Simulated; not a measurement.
With plane-wave PAW r²SCAN+D4, Li in the bcc (W type) structure (Im-3m) relaxes to a = 3.473 Å. Li has 8 nearest neighbours from 3.01 Å (cubic).

Electronic character: metallic (no gap).

Measured, for comparison: a (Å) 3.449 [static lattice; 0 K; as given in Gábor I. Csonka, John P. Perdew, Adrienn Ruzsinszky et al., Physical Review B (2009), arXiv:0903.4037] against 3.473. The calculation is for a static lattice.

Symmetry was held in the r²SCAN+D4 relaxation. The pairwise dispersion correction was not fitted to metals.

Potentials: the later of the program's two PAW sets.
